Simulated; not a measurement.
Q: RbBr (rock salt, Fm-3m) is relaxed with plane-wave PAW HSE06. What lattice parameters of the conventional cell result?

A: a = 6.975 Å.

Q: Is it a metal or does it have a gap at this level?

A: A gap of 5.38 eV, direct.

Measured, for comparison: gap (eV) 7.20 [temperature not stated; as given in arXiv:cond-mat/9809176] against 5.38 (no spin–orbit coupling); a (Å) 6.822 [0 K or low temperature; as given in Klaus Doll, Hermann Stoll, Physical review. B, Condensed matter (1998), arXiv:cond-mat/9801031] against 6.975. The calculation is for a static lattice.

The cell was relaxed with HSE06 under the symmetry of its start. The hybrid was solved on a coarse mesh, the path and, where they were found, the r²SCAN edge points; its band edges are the extreme levels among these. Scalar-relativistic: spin–orbit coupling is off unless named, which matters more the heavier the elements.

Potentials: the later of the program's two PAW sets.
